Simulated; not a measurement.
With DFT-PBEsol with PAW potentials, Na in the bcc (W type) structure (Im-3m) relaxes to a = 4.171 Å.

Electronic character: metallic (no gap).

The bulk modulus is 7.9 GPa. The relaxed-ion elastic constants in GPa are C11 = 8.8, C12 = 7.4, C44 = 6.4. The elastic constants imply a Debye temperature near 165 K.

Measured, for comparison: a (Å) 4.214 [static lattice; 0 K; as given in Daniel Mejia-Rodriguez, S. B. Trickey, Physical review. B. (2018), arXiv:1807.09216] against 4.171; B₀ (GPa) 7.9 [static lattice; 0 K; as given in Daniel Mejia-Rodriguez, S. B. Trickey, Physical review. B. (2018), arXiv:1807.09216] against 7.9; C11 (GPa) 8.2 [temperature not stated; as given in arXiv:1601.06701] against 8.8. The calculation is for a static lattice.

The PBEsol relaxation kept the symmetry of its start. As this level gives no gap, shear constants depend on the k-mesh and smearing (Fermi–Dirac, 0.1 eV here).

Potentials: the earlier of the program's two PAW sets. The files were generated under PBE; for other functionals the program regenerates the frozen cores, and for LDA and PBEsol the local potential too.
